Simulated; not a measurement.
According to PBEsol (plane waves, PAW), K in the bcc (W type) structure (Im-3m) relaxes to a = 5.213 Å.

Electronic character: metallic (no gap).

Measured, for comparison: a (Å) 5.212 [static lattice; 0 K; as given in Gábor I. Csonka, John P. Perdew, Adrienn Ruzsinszky et al., Physical Review B (2009), arXiv:0903.4037] against 5.213. The calculation is for a static lattice.

Symmetry was held in the PBEsol relaxation.

Potentials: the earlier of the program's two PAW sets. The files were generated under PBE; for other functionals the program regenerates the frozen cores, and for LDA and PBEsol the local potential too.
